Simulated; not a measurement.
MgSe (rock salt, space group No. 225), plane-wave PAW PBE, all energies at zero smearing, with the estimated change up to a 700 eV cutoff added, with one set of potentials and settings (totals compare only within such a set). Cell of 2 atoms (1 Mg, 1 Se): -7395.364 eV.

```csv
element,reference phase,E (eV/atom)
Mg,"P6_3/mmc, 2 atoms in the cell",-1923.8026
Se,"P3_121, 3 atoms in the cell",-5469.0798
```

Formation energy per atom, worked out: (-7395.364 − 1×(-1923.8026) − 1×(-5469.0798))/2 = -1.241 eV/atom (-120 kJ per mol of atoms), at 0 K, without zero-point energy or fitted corrections.

Measured, for comparison: ΔH_f (eV/atom) -1.52 [room temperature; 298 K; as given in Yubo Zhang, Daniil A. Kitchaev, Julia Yang et al., npj Computational Materials (2018), doi:10.1038/s41524-018-0065-z] against -1.24. The calculation is for a static lattice.

Space group Fm-3m (rock salt). The cell was relaxed with PBE under the symmetry of its start. The references are the lowest solids computed at this level, not always the standard phases.

Potentials: the later of the program's two PAW sets.
